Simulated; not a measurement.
## Structure relaxation of CoIr

Theory: DFT PBE, scalar-relativistic, plane waves, PAW.

The start is a database structure of CoIr, space group P-6m2 (No. 187).

The final relaxation ran on this input, with the default PAW datasets:

```yaml
crystal:
  lattice:
    - [2.6911335025, 0.0, 0.0]
    - [-1.3455667512, 2.3305899781, 0.0]
    - [0.0, 0.0, 4.1624961024]
  atoms:
    - { symbol: Co, position: [0.0, 0.0, 0.0], spin: 1.97 }
    - { symbol: Ir, position: [0.6666666667, 0.3333333333, 0.5], spin: 0.44 }
basis:
  ecutwfc: 420
kpoints:
  mp_grid: { grid: [24, 24, 14] }
hamiltonian:
  xc: pbe
scf:
  occupations: { method: gaussian, width: 0.1 }
output:
  forces: true
  stress: true
  eigenvalues: true
  populations: true
magnetization:
  spin_polarized: true
relax:
  adjacent_minimum: "off"
  f_tol: 0.01
  max_steps: 80
  cell: { stress_tol: 0.05 }
```

Launched as:

```bash
dft run input.yaml --threads 1 --pin off --max-ram 2560MiB --backend cpu --events-out ev --progress --plain --runs-dir out
```

It took 5.6 min on 1 thread of Intel(R) Xeon(R) Platinum 8488C (Sapphire Rapids), on a shared host, peak memory 0.85 GiB.

End of the output:

```
SCF converged after 9 iterations
Magnetization: 1.9805 μB (17.9902 up, 16.0098 down)
Absolute magnetization: 2.1356 μB (∫|ρ↑−ρ↓|, with the PAW one-centre terms)
Spin contamination: 0.0632 ħ² per cell (⟨S²⟩ above its minimum at these occupations)
Per-site moments (μB) at R_I (Å): [(1.737079, 1.073723), (0.308256, 1.073723)]
Free energy (F): -17061.411410 eV
Harris-Foulkes:  -17061.411410 eV  (|F-HF|=1.09e-11)
Internal energy: -17061.396278 eV  (E = F + TS)
E sigma→0 (E₀):  -17061.403844 eV
Entropy (-TS):   -0.015133 eV (-7.566 meV/atom)
Fermi energy:    21.600931 eV
--- Per-component energies (eV) ---
  E_band       = -344.191932
  E_kinetic    = 1073.517219
  E_local      = -4055.480885  (includes V_loc(G=0)·N_el)
  E_nonlocal   = 528.586962
  E_hartree    = 1666.886178
  E_xc         = -426.140520
  E_vxc        = -504.166911  (∫ρ·V_xc dr)
  E_paw        = -10738.751419  (= ΣΔE_a)
  E_vpaw       = -720.420600  (= ΣTr[D̂ρ^β])
  E_aug_tail   = 0.000130  (compensation charges beyond the density's cutoff)
  E_ewald      = -5110.013943
  E_smearing   = -0.015133  (= −TS)
  E_closure    = 0.000000  (closes the sum)
  Σ components = -17061.411410   (vs F -17061.411410, Δ=0.00e0)
--- Forces (eV/Å), atoms counted from 1 ---
  atom   1  Co     0.00000000     0.00000000     0.00000000
  atom   2  Ir     0.00000000     0.00000000     0.00000000
  max |Σ_I F_I| component: 8.33e-17 eV/Å
--- Stress (GPa, compression-positive) ---
        0.001270       0.000000       0.000000
        0.000000       0.001270       0.000000
        0.000000       0.000000      -0.004848
  P = ⅓ Tr σ = -0.0008 GPa (-0.008 kbar)
  k-point 0 ↑: bands = ["-74.5691", "-70.9837", "-37.9033", "-37.7348", "-37.7348", "-27.8137", "-27.5741", "-27.5741", "11.5915", "15.0343", "18.2775", "18.2775", "18.8216", "19.1609", "19.1609", "19.3562", "19.3562", "21.5929", "21.6337", "21.6337", "28.8476", "36.6967", "41.4719"]
  k-point 1 ↑: bands = ["-74.5691", "-70.9837", "-37.9032", "-37.7348", "-37.7348", "-27.8143", "-27.5741", "-27.5741", "11.6382", "15.0460", "18.2534", "18.2534", "18.8035", "19.1389", "19.1389", "19.4066", "19.4066", "21.3661", "21.6341", "21.6341", "29.1403", "36.6770", "41.1539"]
  k-point 2 ↑: bands = ["-74.5690", "-70.9838", "-37.9027", "-37.7348", "-37.7348", "-27.8157", "-27.5741", "-27.5741", "11.7747", "15.0791", "18.1949", "18.1949", "18.7513", "19.0826", "19.0826", "19.5363", "19.5363", "20.7883", "21.6326", "21.6326", "29.9152", "36.6267", "40.5633"]
  k-point 487 ↓: bands = ["-72.4658", "-70.7382", "-35.8773", "-35.7641", "-35.7614", "-27.8521", "-27.8521", "-27.4353", "16.7921", "17.1397", "17.7468", "17.8306", "18.0759", "19.9715", "20.7309", "21.1335", "22.3113", "22.5474", "26.6881", "28.9460", "29.4719", "29.5286", "31.2965"]
--- Relaxed structure (4 steps of the walk, 4 accepted, 1 SCFs on fresh bases) ---
  F+E_penalty+E_count = -17061.41141027 eV   max|allowed force component| = 4.163e-17 eV/Å   (the final SCF, on the basis selected at the relaxed cell)
  cell:  # Å, volume = 26.0036 Å³
    - [2.677467, 0.000000, 0.000000]
    - [-1.338734, 2.318755, 0.000000]
    - [0.000000, 0.000000, 4.188468]
  atoms:
    - { symbol: Co, position: [0.000000, 0.000000, 0.000000] }
    - { symbol: Ir, position: [0.666667, 0.333333, 0.500000] }
--- Löwdin populations: 2 sites ---
  site symbol q [e]    m [muB]
     0     Co     16.6525     1.6844
     1     Ir     16.9277     0.3638
  spilling = 0.012347 (of n_electrons = 34.000000)
```

Absolute energies hang on the potentials; compare differences alone.

The result has space group P-6m2 (No. 187). Co has 6 Ir at 2.60 Å and 6 Co at 2.68 Å; around Ir lie 6 Co at 2.60 Å and 6 Ir at 2.68 Å.

Against the elements it lies at 0.03 eV/atom. The zero of energy is the elements' standard structures at the same level; no fitted shifts are applied.

For metals, differences of a few meV/atom aren't resolved. Spin–orbit coupling is left out.

A structure relaxed within its symmetry needn't be a true minimum.